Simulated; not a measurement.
**AlHCl (quartet): PBE, r2SCAN, PBE0, B3LYP, wB97M-V, B2PLYP over vertical spin and charge gaps, 6-31G**

How well do these functionals follow the top wave-function level for AlHCl (quartet) over vertical spin and charge gaps?

Program: an electronic-structure code, Gaussian basis. Level of theory: 6-31G, all electrons in the functionals, frozen cores in the correlation of double hybrids and RPA. These are calculated values, not measurements.

Plan: PBE, r2SCAN, PBE0, B3LYP, wB97M-V, B2PLYP, at charge 0, quartet; charge 0, doublet; charge 0, sextet; charge 1, triplet; charge 1, quintet.

8 further runs of the same task are left out: 3 for a known fault of the program, 5 set aside as unsound or not needed.

## 1. The system

The geometry is a PBE0/def2-TZVP stationary point (not a proven minimum).

3 atoms, charge 0, spin multiplicity 4.

Atoms are counted from 1 here; the program's logs count them from 0.

Bond lengths: Al1–Cl2 2.197 Å, Al1–H3 1.817 Å. Angles: Cl2–Al1–H3 63.0°.

No dispersion term is added; wB97M-V holds VV10 nonlocal correlation. B3LYP takes the VWN-RPA correlation.

The geometry shown and the zero of energy belong to the point charge 0, quartet. The yardstick, FCI, and other wave-function levels (R restricted, U unrestricted, valence and pair active spaces) come from earlier runs.

## 2. PBE, charge 0, quartet

Contents of in.yaml:

```yaml
crystal:
  periodic: [false, false, false]
  atoms:
    - {symbol: Al, position_ang: [0.000000, -0.050236, 1.239922]}
    - {symbol: Cl, position_ang: [0.000000, -0.006816, -0.956330]}
    - {symbol: H, position_ang: [0.000000, 1.584516, 0.446218]}
basis:
  gaussian: {orbitals: 6-31G}
magnetization: {spin_polarized: true, initial_magnetization: 3}
hamiltonian: {xc: {name: PBE}}
output: {orbitals: {seedname: orbitals}}
```

On the command line:

```
dft run in.yaml --threads 1 --pin off --events-out ev --progress --plain --max-ram 4096MiB --backend cpu
```

The log of the run, cut to the lines that bear on the results:

```text
Functional definition: PBE
  name "PBE"
  cite "Perdew, Burke & Ernzerhof, Phys. Rev. Lett. 77, 3865 (1996) doi:10.1103/PhysRevLett.77.3865"
  parent pbe
[...]
310 factors; integrals over basis functions are off by at most 1.4e-4 eV
[...]
mean field -19121.25215405 eV, -702.6930558110 hartree, gradient 1.5e-5 eV, S^2 3.751573; 0 other end points of the search recorded, 0 dependent functions left out
reference -19121.25218826 eV, -702.6930570682 hartree; 17, 14 occupied and 11, 14 virtual orbitals, 310 factors
Total energy: -19121.25218826 eV, -702.6930570682 hartree
```

Run time: 0.61 s. Hardware: 1 thread of AMD EPYC 7R13, shared host.

From the report: ⟨S²⟩ of the determinant 3.752 (pure quartet: 3.75).

## 3. PBE, charge 0, doublet

Edit in.yaml of step 2 so:

```diff
@@ -8,3 +8,3 @@
   gaussian: {orbitals: 6-31G}
-magnetization: {spin_polarized: true, initial_magnetization: 3}
+magnetization: {spin_polarized: true, initial_magnetization: 1}
 hamiltonian: {xc: {name: PBE}}
```

Launched as before.

The log of the run, cut to the lines that bear on the results:

```text
Functional definition: PBE
  name "PBE"
  cite "Perdew, Burke & Ernzerhof, Phys. Rev. Lett. 77, 3865 (1996) doi:10.1103/PhysRevLett.77.3865"
  parent pbe
[...]
310 factors; integrals over basis functions are off by at most 1.4e-4 eV
[...]
mean field -19124.37148943 eV, -702.8076892719 hartree, gradient 7.9e-6 eV, S^2 0.759879; 0 other end points of the search recorded, 0 dependent functions left out
reference -19124.37152082 eV, -702.8076904254 hartree; 16, 15 occupied and 12, 13 virtual orbitals, 310 factors
Total energy: -19124.37152082 eV, -702.8076904254 hartree
```

It took 0.7 s on 1 thread of AMD EPYC 7R13, shared host.

From the report: ⟨S²⟩ of the determinant 0.760 (pure doublet: 0.75).

From charge 0, quartet: -3.119 eV.

## 4. PBE, charge 0, sextet

Edit in.yaml of step 3 so:

```diff
@@ -8,3 +8,3 @@
   gaussian: {orbitals: 6-31G}
-magnetization: {spin_polarized: true, initial_magnetization: 1}
+magnetization: {spin_polarized: true, initial_magnetization: 5}
 hamiltonian: {xc: {name: PBE}}
```

Same command.

The log of the run, cut to the lines that bear on the results:

```text
Functional definition: PBE
  name "PBE"
  cite "Perdew, Burke & Ernzerhof, Phys. Rev. Lett. 77, 3865 (1996) doi:10.1103/PhysRevLett.77.3865"
  parent pbe
[...]
310 factors; integrals over basis functions are off by at most 1.4e-4 eV
[...]
mean field -19113.82337790 eV, -702.4200533229 hartree, gradient 6.7e-6 eV, S^2 8.751107; 4 other end points of the search recorded, 0 dependent functions left out
reference -19113.82341243 eV, -702.4200545921 hartree; 18, 13 occupied and 10, 15 virtual orbitals, 310 factors
Total energy: -19113.82341243 eV, -702.4200545921 hartree
```

It took 1.2 s on 1 thread of AMD EPYC 7R13, shared host.

From the report: ⟨S²⟩ of the determinant 8.751 (pure sextet: 8.75).

From charge 0, quartet: +7.429 eV.

## 5. PBE, charge 1, triplet

Edit in.yaml of step 4 so:

```diff
@@ -8,3 +8,4 @@
   gaussian: {orbitals: 6-31G}
-magnetization: {spin_polarized: true, initial_magnetization: 5}
+total_charge: 1
+magnetization: {spin_polarized: true, initial_magnetization: 2}
 hamiltonian: {xc: {name: PBE}}
```

The command is unchanged.

The log of the run, cut to the lines that bear on the results:

```text
Functional definition: PBE
  name "PBE"
  cite "Perdew, Burke & Ernzerhof, Phys. Rev. Lett. 77, 3865 (1996) doi:10.1103/PhysRevLett.77.3865"
  parent pbe
[...]
310 factors; integrals over basis functions are off by at most 1.4e-4 eV
[...]
mean field -19114.76425798 eV, -702.4546300281 hartree, gradient 2.5e-5 eV, S^2 2.003086; 3 other end points of the search recorded, 0 dependent functions left out
reference -19114.76429376 eV, -702.4546313430 hartree; 16, 14 occupied and 12, 14 virtual orbitals, 310 factors
Total energy: -19114.76429376 eV, -702.4546313430 hartree
```

Wall time 0.99 s (1 thread of AMD EPYC 7R13, shared host).

From the report: ⟨S²⟩ of the determinant 2.003 (pure triplet: 2.00).

From charge 0, quartet: +6.488 eV.

## 6. PBE, charge 1, quintet

Edit in.yaml of step 5 so:

```diff
@@ -9,3 +9,3 @@
 total_charge: 1
-magnetization: {spin_polarized: true, initial_magnetization: 2}
+magnetization: {spin_polarized: true, initial_magnetization: 4}
 hamiltonian: {xc: {name: PBE}}
```

Launched as before.

The log of the run, cut to the lines that bear on the results:

```text
Functional definition: PBE
  name "PBE"
  cite "Perdew, Burke & Ernzerhof, Phys. Rev. Lett. 77, 3865 (1996) doi:10.1103/PhysRevLett.77.3865"
  parent pbe
[...]
310 factors; integrals over basis functions are off by at most 1.4e-4 eV
[...]
mean field -19108.91067422 eV, -702.2395147929 hartree, gradient 4.1e-6 eV, S^2 6.001319; 4 other end points of the search recorded, 0 dependent functions left out
reference -19108.91071074 eV, -702.2395161349 hartree; 17, 13 occupied and 11, 15 virtual orbitals, 310 factors
Total energy: -19108.91071074 eV, -702.2395161349 hartree
```

Run time: 1.2 s. Hardware: 1 thread of AMD EPYC 7R13, shared host.

From the report: ⟨S²⟩ of the determinant 6.001 (pure quintet: 6.00).

From charge 0, quartet: +12.341 eV.

## 7. r2SCAN, charge 0, quartet

Edit in.yaml of step 6 so:

```diff
@@ -8,5 +8,3 @@
   gaussian: {orbitals: 6-31G}
-total_charge: 1
-magnetization: {spin_polarized: true, initial_magnetization: 4}
-hamiltonian: {xc: {name: PBE}}
-output: {orbitals: {seedname: orbitals}}
+magnetization: {spin_polarized: true, initial_magnetization: 3}
+hamiltonian: {xc: {name: r2SCAN}}
```

Launched as before.

The log of the run, cut to the lines that bear on the results:

```text
Functional definition: r2SCAN
  name "r2SCAN"
  cite "Furness, Kaplan, Ning, Perdew & Sun, J. Phys. Chem. Lett. 11, 8208 (2020) doi:10.1021/acs.jpclett.0c02405"
  cite "Furness, Kaplan, Ning, Perdew & Sun, J. Phys. Chem. Lett. 11, 9248 (2020) doi:10.1021/acs.jpclett.0c03077"
  parent r2scan
[...]
310 factors; integrals over basis functions are off by at most 1.4e-4 eV
[...]
mean field -19128.75197522 eV, -702.9686691555 hartree, gradient 5.0e-5 eV, S^2 3.753987; 0 other end points of the search recorded, 0 dependent functions left out
reference -19128.75198939 eV, -702.9686696761 hartree; 17, 14 occupied and 11, 14 virtual orbitals, 310 factors
Total energy: -19128.75198939 eV, -702.9686696761 hartree
```

Wall time 1.4 s (1 thread of AMD EPYC 7R13, shared host).

From the report: ⟨S²⟩ of the determinant 3.754 (pure quartet: 3.75).

## 8. r2SCAN, charge 0, doublet

Edit in.yaml of step 7 so:

```diff
@@ -8,3 +8,3 @@
   gaussian: {orbitals: 6-31G}
-magnetization: {spin_polarized: true, initial_magnetization: 3}
+magnetization: {spin_polarized: true, initial_magnetization: 1}
 hamiltonian: {xc: {name: r2SCAN}}
```

The command is unchanged.

The log of the run, cut to the lines that bear on the results:

```text
Functional definition: r2SCAN
  name "r2SCAN"
  cite "Furness, Kaplan, Ning, Perdew & Sun, J. Phys. Chem. Lett. 11, 8208 (2020) doi:10.1021/acs.jpclett.0c02405"
  cite "Furness, Kaplan, Ning, Perdew & Sun, J. Phys. Chem. Lett. 11, 9248 (2020) doi:10.1021/acs.jpclett.0c03077"
  parent r2scan
[...]
310 factors; integrals over basis functions are off by at most 1.4e-4 eV
[...]
mean field -19131.62350200 eV, -703.0741958182 hartree, gradient 8.3e-6 eV, S^2 0.776083; 0 other end points of the search recorded, 0 dependent functions left out
reference -19131.62351431 eV, -703.0741962709 hartree; 16, 15 occupied and 12, 13 virtual orbitals, 310 factors
Total energy: -19131.62351431 eV, -703.0741962709 hartree
```

Run time: 1.5 s. Hardware: 1 thread of AMD EPYC 7R13, shared host.

From the report: ⟨S²⟩ of the determinant 0.776 (pure doublet: 0.75).

From charge 0, quartet: -2.872 eV.

## 9. r2SCAN, charge 0, sextet

Edit in.yaml of step 8 so:

```diff
@@ -8,3 +8,3 @@
   gaussian: {orbitals: 6-31G}
-magnetization: {spin_polarized: true, initial_magnetization: 1}
+magnetization: {spin_polarized: true, initial_magnetization: 5}
 hamiltonian: {xc: {name: r2SCAN}}
```

The command is unchanged.

The log of the run, cut to the lines that bear on the results:

```text
Functional definition: r2SCAN
  name "r2SCAN"
  cite "Furness, Kaplan, Ning, Perdew & Sun, J. Phys. Chem. Lett. 11, 8208 (2020) doi:10.1021/acs.jpclett.0c02405"
  cite "Furness, Kaplan, Ning, Perdew & Sun, J. Phys. Chem. Lett. 11, 9248 (2020) doi:10.1021/acs.jpclett.0c03077"
  parent r2scan
[...]
310 factors; integrals over basis functions are off by at most 1.4e-4 eV
[...]
mean field -19121.41765948 eV, -702.6991380236 hartree, gradient 2.7e-6 eV, S^2 8.752619; 4 other end points of the search recorded, 0 dependent functions left out
reference -19121.41767624 eV, -702.6991386394 hartree; 18, 13 occupied and 10, 15 virtual orbitals, 310 factors
Total energy: -19121.41767624 eV, -702.6991386394 hartree
```

Run time: 2.9 s. Hardware: 1 thread of AMD EPYC 7R13, shared host.

From the report: ⟨S²⟩ of the determinant 8.753 (pure sextet: 8.75).

From charge 0, quartet: +7.334 eV.

## 10. r2SCAN, charge 1, triplet

Edit in.yaml of step 9 so:

```diff
@@ -8,3 +8,5 @@
   gaussian: {orbitals: 6-31G}
-magnetization: {spin_polarized: true, initial_magnetization: 5}
+total_charge: 1
+magnetization: {spin_polarized: true, initial_magnetization: 2}
 hamiltonian: {xc: {name: r2SCAN}}
+output: {forces: true}
```

Same command.

The log of the run:

```text
Functional definition: r2SCAN
  name "r2SCAN"
  cite "Furness, Kaplan, Ning, Perdew & Sun, J. Phys. Chem. Lett. 11, 8208 (2020) doi:10.1021/acs.jpclett.0c02405"
  cite "Furness, Kaplan, Ning, Perdew & Sun, J. Phys. Chem. Lett. 11, 9248 (2020) doi:10.1021/acs.jpclett.0c03077"
  parent r2scan
  parameter k0 = 0.174
  parameter k1 = 0.065
  parameter a1 = 4.9479
  exchange = r2scan_x(k0 = k0, k1 = k1, a1 = a1)
  correlation = r2scan_c
310 factors; integrals over basis functions are off by at most 1.4e-4 eV
mean field evaluation 1: about -19116.4890 eV, gradient 2.6e1 eV
mean field evaluation 2: about -19032.8590 eV, gradient 8.5e1 eV
mean field evaluation 4: about -19122.0454 eV, gradient 2.3e0 eV
mean field evaluation 8: about -19122.0982 eV, gradient 4.9e-2 eV
mean field -19122.09825814 eV, -702.7241495630 hartree, gradient 8.5e-5 eV, S^2 2.006712; 0 other end points of the search recorded, 0 dependent functions left out
the calculation of the forces begins
reference -19122.09827218 eV, -702.7241500789 hartree; 16, 14 occupied and 12, 14 virtual orbitals, 310 factors
Total energy: -19122.09827218 eV, -702.7241500789 hartree
Atom 0 at     0.000000    -0.050236     1.239922 Å, force     0.000000    -0.008955     0.733794 eV/Å
Atom 1 at     0.000000    -0.006816    -0.956330 Å, force    -0.000000    -0.429901    -1.128253 eV/Å
Atom 2 at     0.000000     1.584516     0.446218 Å, force    -0.000000     0.438856     0.394459 eV/Å
Dipole moment:    -0.000000    -0.024127     1.179415 e Å
```

Run time: 1.5 s. Hardware: 1 thread of AMD EPYC 7R13, shared host.

From the report: ⟨S²⟩ of the determinant 2.007 (pure triplet: 2.00).

From charge 0, quartet: +6.654 eV.

## 11. r2SCAN, charge 1, quintet

Edit in.yaml of step 10 so:

```diff
@@ -9,3 +9,3 @@
 total_charge: 1
-magnetization: {spin_polarized: true, initial_magnetization: 2}
+magnetization: {spin_polarized: true, initial_magnetization: 4}
 hamiltonian: {xc: {name: r2SCAN}}
```

The command is unchanged.

The log of the run:

```text
Functional definition: r2SCAN
  name "r2SCAN"
  cite "Furness, Kaplan, Ning, Perdew & Sun, J. Phys. Chem. Lett. 11, 8208 (2020) doi:10.1021/acs.jpclett.0c02405"
  cite "Furness, Kaplan, Ning, Perdew & Sun, J. Phys. Chem. Lett. 11, 9248 (2020) doi:10.1021/acs.jpclett.0c03077"
  parent r2scan
  parameter k0 = 0.174
  parameter k1 = 0.065
  parameter a1 = 4.9479
  exchange = r2scan_x(k0 = k0, k1 = k1, a1 = a1)
  correlation = r2scan_c
310 factors; integrals over basis functions are off by at most 1.4e-4 eV
mean field evaluation 1: about -19115.8310 eV, gradient 9.3e0 eV
mean field evaluation 2: about -19115.9192 eV, gradient 8.4e0 eV
mean field evaluation 4: about -19116.4477 eV, gradient 1.5e-1 eV
mean field evaluation 8: about -19116.4373 eV, gradient 9.2e-3 eV
mean field evaluation 16: about -19115.9742 eV, gradient 3.2e-2 eV
mean field -19116.43734363 eV, -702.5161147918 hartree, gradient 1.6e-5 eV, S^2 6.002928; 4 other end points of the search recorded, 0 dependent functions left out
the calculation of the forces begins
reference -19116.43736186 eV, -702.5161154618 hartree; 17, 13 occupied and 11, 15 virtual orbitals, 310 factors
Total energy: -19116.43736186 eV, -702.5161154618 hartree
Atom 0 at     0.000000    -0.050236     1.239922 Å, force    -0.000000    -0.932137     4.413604 eV/Å
Atom 1 at     0.000000    -0.006816    -0.956330 Å, force     0.000000    -0.515626    -4.523567 eV/Å
Atom 2 at     0.000000     1.584516     0.446218 Å, force     0.000000     1.447763     0.109963 eV/Å
Dipole moment:     0.000000     0.154796     0.147388 e Å
```

It took 2.8 s on 1 thread of AMD EPYC 7R13, shared host.

From the report: ⟨S²⟩ of the determinant 6.003 (pure quintet: 6.00).

From charge 0, quartet: +12.315 eV.

## 12. PBE0, charge 0, quartet

Edit in.yaml of step 11 so:

```diff
@@ -8,5 +8,4 @@
   gaussian: {orbitals: 6-31G}
-total_charge: 1
-magnetization: {spin_polarized: true, initial_magnetization: 4}
-hamiltonian: {xc: {name: r2SCAN}}
-output: {forces: true}
+magnetization: {spin_polarized: true, initial_magnetization: 3}
+hamiltonian: {xc: {name: PBE0}}
+output: {orbitals: {seedname: orbitals}}
```

Same command.

The log of the run, cut to the lines that bear on the results:

```text
Functional definition: PBE0
  name "PBE0"
  cite "Adamo & Barone, J. Chem. Phys. 110, 6158 (1999) doi:10.1063/1.478522"
  cite "Perdew, Burke & Ernzerhof, Phys. Rev. Lett. 77, 3865 (1996) doi:10.1103/PhysRevLett.77.3865"
  parent pbe
[...]
310 factors; integrals over basis functions are off by at most 1.4e-4 eV
[...]
mean field -19122.88587194 eV, -702.7530938363 hartree, gradient 3.7e-5 eV, S^2 3.753200; 1 other end points of the search recorded, 0 dependent functions left out
reference -19122.88589767 eV, -702.7530947818 hartree; 17, 14 occupied and 11, 14 virtual orbitals, 310 factors
Total energy: -19122.88589767 eV, -702.7530947818 hartree
```

Wall time 0.94 s (1 thread of AMD EPYC 7R13, shared host).

From the report: ⟨S²⟩ of the determinant 3.753 (pure quartet: 3.75).

## 13. PBE0, charge 0, doublet

Edit in.yaml of step 12 so:

```diff
@@ -8,3 +8,3 @@
   gaussian: {orbitals: 6-31G}
-magnetization: {spin_polarized: true, initial_magnetization: 3}
+magnetization: {spin_polarized: true, initial_magnetization: 1}
 hamiltonian: {xc: {name: PBE0}}
```

Launched as before.

The log of the run, cut to the lines that bear on the results:

```text
Functional definition: PBE0
  name "PBE0"
  cite "Adamo & Barone, J. Chem. Phys. 110, 6158 (1999) doi:10.1063/1.478522"
  cite "Perdew, Burke & Ernzerhof, Phys. Rev. Lett. 77, 3865 (1996) doi:10.1103/PhysRevLett.77.3865"
  parent pbe
[...]
310 factors; integrals over basis functions are off by at most 1.4e-4 eV
[...]
mean field -19125.90983061 eV, -702.8642222677 hartree, gradient 3.4e-5 eV, S^2 0.771171; 0 other end points of the search recorded, 0 dependent functions left out
reference -19125.90985434 eV, -702.8642231398 hartree; 16, 15 occupied and 12, 13 virtual orbitals, 310 factors
Total energy: -19125.90985434 eV, -702.8642231398 hartree
```

Wall time 0.85 s (1 thread of AMD EPYC 7R13, shared host).

From the report: ⟨S²⟩ of the determinant 0.771 (pure doublet: 0.75).

From charge 0, quartet: -3.024 eV.

(Part 1 of 3 ends here.)
